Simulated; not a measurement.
# CH₄ (triplet): trial inputs and their diagnosis at distance H1–H2 along a hydrogen transfer = 0.969 Å

2 inputs are run for CH₄ (triplet) as typed; the log has to tell whether the result can be used and what must change.

Computed with an electronic-structure code, Gaussian basis. Level: the settings change from run to run.

7 further runs of the same task are left out: 5 that didn't finish, 2 set aside as unsound or not needed.

## Step 1: What is computed

The geometry derives from fragments relaxed apart (PBE0/def2-TZVP) and kept rigid, so it is no stationary point. A hydrogen atom is moved between rigid fragments.

5 atoms, charge 0, spin multiplicity 3.

Atoms are counted from 1 here; the program's logs count them from 0.

Bond lengths: C3–H4 1.079 Å, C3–H5 1.079 Å. Angles: H4–C3–H5 134.8°.

Geometry (Å):

```xyz
5

H    -2.1747    0.0000    0.0000
H    -1.2057    0.0000    0.0000
C     0.1833    0.0000    0.0000
H     0.5978    0.0000    0.9962
H     0.5978    0.0000   -0.9962
```

## Step 2: Try 1

The input, in.yaml:

```yaml
crystal:
  periodic: [false, false, false]
  atoms:
    - {symbol: H, position_ang: [-2.174659, 0.000000, 0.000000]}
    - {symbol: H, position_ang: [-1.205659, 0.000000, 0.000000]}
    - {symbol: C, position_ang: [0.183341, 0.000000, 0.000000]}
    - {symbol: H, position_ang: [0.597809, 0.000000, 0.996161]}
    - {symbol: H, position_ang: [0.597809, 0.000000, -0.996161]}
basis:
  gaussian: {orbitals: 6-31G}
magnetization: {spin_polarized: false, initial_magnetization: 2}
correlation: {active_space: {ras: {orbitals: [4, 2, 11], electrons: 11, max_holes: 2, max_particles: 2}, fixed_orbitals: true}}
scf: {lower_state_search: full}
```

Command:

```sh
> dft run in.yaml --threads 1 --pin off --events-out ev --progress --plain --max-ram 2393MiB
```

The program printed:

```text
Functional definition: HF
  name "HF"
  cite "Fock, Z. Phys. 61, 126 (1930) doi:10.1007/BF01340294"
  parent pbe
  exchange = exact_x
  correlation = 0
255 factors; integrals over basis functions are off by at most 6.3e-4 eV
mean field evaluation 1: about -1087.7287 eV, gradient 9.8e0 eV
mean field evaluation 2: about -1087.7271 eV, gradient 9.8e0 eV
mean field evaluation 4: about -1088.1946 eV, gradient 1.1e0 eV
mean field evaluation 8: about -1088.2007 eV, gradient 9.7e-7 eV
mean field evaluation 16: about -1086.6055 eV, gradient 2.0e1 eV
mean field evaluation 32: about -1088.2018 eV, gradient 1.2e-1 eV
mean field evaluation 64: about -1088.2007 eV, gradient 2.6e-6 eV
mean field -1088.20066801 eV, -39.9906369406 hartree, gradient 5.6e-6 eV, S^2 2.000000; 4 other end points of the search recorded, 0 dependent functions left out
reference -1088.20066801 eV, -39.9906369406 hartree; 6, 4 occupied and 11, 13 virtual orbitals, 255 factors
Error: 11 electrons in 17 orbitals form no window around the highest filled level of the reference
```

It took 0.06 s on 1 thread of AMD EPYC 9R45, shared host.

Diagnosis: The run stopped with an error. The electron count of the restricted space is wrong. To mend it, count the correlated electrons again.

## Step 3: Try 2

The input, in.yaml:

```yaml
crystal:
  periodic: [false, false, false]
  atoms:
    - {symbol: H, position_ang: [-1.155659, 0.000000, 0.300000]}
    - {symbol: H, position_ang: [-1.205659, 0.000000, 0.000000]}
    - {symbol: C, position_ang: [0.183341, 0.000000, 0.000000]}
    - {symbol: H, position_ang: [0.597809, 0.000000, 0.996161]}
    - {symbol: H, position_ang: [0.597809, 0.000000, -0.996161]}
basis:
  gaussian: {orbitals: 6-31G}
magnetization: {spin_polarized: true, initial_magnetization: 2}
correlation: {method: ccsdt_q, electrons: all}
output: {forces: true}
```

Launched as before.

The program printed, shortened:

```text
Functional definition: HF
  name "HF"
  cite "Fock, Z. Phys. 61, 126 (1930) doi:10.1007/BF01340294"
  parent pbe
[...]
381 factors; integrals over basis functions are off by at most 1.1e-7 eV
[...]
mean field -1073.47239384 eV, -39.4493828479 hartree, gradient 3.0e-6 eV, S^2 2.018315; 0 other end points of the search recorded, 0 dependent functions left out
reference -1073.47239384 eV, -39.4493828479 hartree; 6, 4 occupied and 11, 13 virtual orbitals, 381 factors
second order -1.92492357 eV of doubles, -0.00000000 eV of singles
cycle   1  -2.27500523 eV  change   -3.5e-1 eV  update   4.0e-2
[...]
cycle  12  -2.46253087 eV  change    1.6e-7 eV  update   6.2e-7
perturbative correction -0.00165988 eV, -0.0000609995 hartree
[...]
Total energy: -1075.93658459 eV, -39.5399401876 hartree
Atom 0 at    -1.155659     0.000000     0.300000 Å, force    13.999011    -0.000000   112.041252 eV/Å
Atom 1 at    -1.205659     0.000000     0.000000 Å, force   -22.949917    -0.000000  -111.001350 eV/Å
Atom 2 at     0.183341     0.000000     0.000000 Å, force     7.332889    -0.000000    -0.976831 eV/Å
Atom 3 at     0.597809     0.000000     0.996161 Å, force     0.774775    -0.000000     0.198448 eV/Å
Atom 4 at     0.597809     0.000000    -0.996161 Å, force     0.843242     0.000000    -0.261518 eV/Å
Dipole moment:    -0.035405     0.000000     0.013320 e Å
```

It took 5.5 s on 1 thread of AMD EPYC 9R45, shared host.

What is wrong: The run converged, which proves nothing about the input. One atom lies on top of another. The shortest distance is 0.30 Å, against 0.97 Å in the geometry of step 1. Its energy belongs to another geometry. Fix: restore its position.

## Step 4: How the runs ended

```tsv
try	level	ended	cause	time
1	CISD/6-31G	stopped by an error	the electron count of the restricted space is wrong	0.06 s
2	CCSDT(Q) on UHF/6-31G	converged	one atom lies on top of another	5.5 s
```

1 stopped by an error, 1 converged. The input that converges on a wrong geometry or spin is the dangerous one: no error points at it, so geometry and ⟨S²⟩ have to be checked.
